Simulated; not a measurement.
# B₂H (quartet): inputs that go wrong at distance B1–H3 = 1.178 Å

2 inputs are run for B₂H (quartet) as typed; the log has to tell whether the result can be used and what must change.

Computed with an electronic-structure code, Gaussian basis. Level: the settings change from run to run.

24 further runs of the same task are left out: 2 for a known fault of the program, 17 that didn't finish, 5 set aside as unsound or not needed.

### Step 1. What is computed

The geometry derives from a PBE0/def2-TZVP stationary point (not a proven minimum). One bond is set to the value named and the two fragments are kept rigid.

3 atoms, charge 0, spin multiplicity 4.

Atoms are counted from 1 here; the program's logs count them from 0.

Bond lengths: B1–B2 1.520 Å, B1–H3 1.178 Å. Angles: B2–B1–H3 180.0°.

As a file:

```xyz
3

B     0.0000    0.0000    0.1141
B     0.0000    0.0000   -1.4064
H     0.0000    0.0000    1.2923
```

### Step 2. Try 1

Input file in.yaml:

```yaml
crystal:
  periodic: [false, false, false]
  atoms:
    - {symbol: B, position_ang: [0.000000, 0.000000, 0.114060]}
    - {symbol: B, position_ang: [0.000000, 0.000000, -1.406367]}
    - {symbol: H, position_ang: [0.000000, 0.000000, 1.292307]}
basis:
  gaussian: {orbitals: "6-31G*"}
magnetization: {spin_polarized: false, initial_magnetization: 7}
correlation: {method: ccsdt_q, electrons: valence, diis_vectors: 2}
```

Run with:

```
$ dft run in.yaml --threads 1 --pin off --events-out ev --progress --plain --max-ram 2393MiB
```

What it wrote:

```text
Functional definition: HF
  name "HF"
  cite "Fock, Z. Phys. 61, 126 (1930) doi:10.1007/BF01340294"
  parent pbe
  exchange = exact_x
  correlation = 0
534 factors; integrals over basis functions are off by at most 1.5e-7 eV
mean field evaluation 1: about -1336.5207 eV, gradient 1.5e1 eV
mean field evaluation 2: about -1336.5285 eV, gradient 1.5e1 eV
mean field evaluation 4: about -1338.5744 eV, gradient 6.8e-1 eV
mean field evaluation 8: about -1338.5831 eV, gradient 6.4e-4 eV
mean field evaluation 16: about -1338.5831 eV, gradient 3.9e-6 eV
mean field evaluation 32: about -1336.8674 eV, gradient 8.8e-2 eV
mean field -1338.58306460 eV, -49.1920202999 hartree, gradient 3.9e-6 eV, S^2 15.750000; 1 other end points of the search recorded, 0 dependent functions left out
determinant -1338.58306460 eV, -49.1920202999 hartree, with singles and doubles -1339.75627641 eV, -49.2351350385 hartree
determinant -1336.86767817 eV, -49.1289810113 hartree, with singles and doubles -1338.07689553 eV, -49.1734189297 hartree
2 core orbitals not correlated: weight in the atoms' cores, before any rotation towards them, 1.000 or more for the frozen orbitals, at most 0.000 for the correlated occupied ones
reference -1338.58306460 eV, -49.1920202999 hartree; 7, 0 occupied and 23, 30 virtual orbitals, 534 factors
second order -0.91768293 eV of doubles, -0.00000016 eV of singles
cycle   1  -1.11274309 eV  change   -2.0e-1 eV  update   2.8e-2
cycle   2  -1.18072559 eV  change   -6.8e-2 eV  update   8.5e-3
cycle   3  -1.18222237 eV  change   -1.5e-3 eV  update   1.2e-3
cycle   4  -1.18212028 eV  change    1.0e-4 eV  update   1.8e-4
cycle   5  -1.18204149 eV  change    7.9e-5 eV  update   6.1e-5
cycle   6  -1.18205561 eV  change   -1.4e-5 eV  update   1.1e-5
cycle   7  -1.18206615 eV  change   -1.1e-5 eV  update   4.1e-6
cycle   8  -1.18206773 eV  change   -1.6e-6 eV  update   8.6e-7
cycle   9  -1.18206780 eV  change   -6.3e-8 eV  update   2.2e-7
perturbative correction -0.00026756 eV, -0.0000098326 hartree
Total energy: -1339.76539996 eV, -49.2354703228 hartree
```

Wall time 3.2 s (1 thread of Intel Xeon at 2.50GHz, shared host).

What is wrong: The run converged, which proves nothing about the input. Far too many unpaired electrons are asked for. Its energy belongs to the state of multiplicity 8, not to the quartet that was meant. Cure: set initial_magnetization to that of the wanted state.

### Step 3. Try 2

Input file in.yaml:

```yaml
crystal:
  periodic: [false, false, false]
  atoms:
    - {symbol: B, position_ang: [0.000000, 0.000000, 0.114060]}
    - {symbol: B, position_ang: [0.000000, 0.000000, -1.406367]}
    - {symbol: H, position_ang: [0.000000, 0.000000, 1.292307]}
basis:
  gaussian: {orbitals: def2-mTZVP}
magnetization: {spin_polarized: false, initial_magnetization: 3}
correlation: {method: ccsd_t, frozen_orbitals: {B: 0}}
```

Launched as before.

What it wrote:

```text
Functional definition: HF
  name "HF"
  cite "Fock, Z. Phys. 61, 126 (1930) doi:10.1007/BF01340294"
  parent pbe
  exchange = exact_x
  correlation = 0
Error: "frozen_orbitals" has no count for H
```

Wall time 0.1 s (1 thread of Intel Xeon at 2.50GHz, shared host).

What is wrong: The run was refused. The frozen-orbital counts are incomplete or too large. To mend it, leave frozen_orbitals out, or give each element a count that its core has.

### Step 4. Summary

| try | level | ended | cause | time |
| --- | --- | --- | --- | --- |
| 1 | CCSDT(Q) on ROHF/6-31G* | converged | far too many unpaired electrons are asked for | 3.2 s |
| 2 | CCSD(T) on ROHF/def2-mTZVP | refused | the frozen-orbital counts are incomplete or too large | 0.1 s |

1 converged, 1 refused. The input that converges on a wrong geometry or spin is the dangerous one: no error points at it, so geometry and ⟨S²⟩ have to be checked.
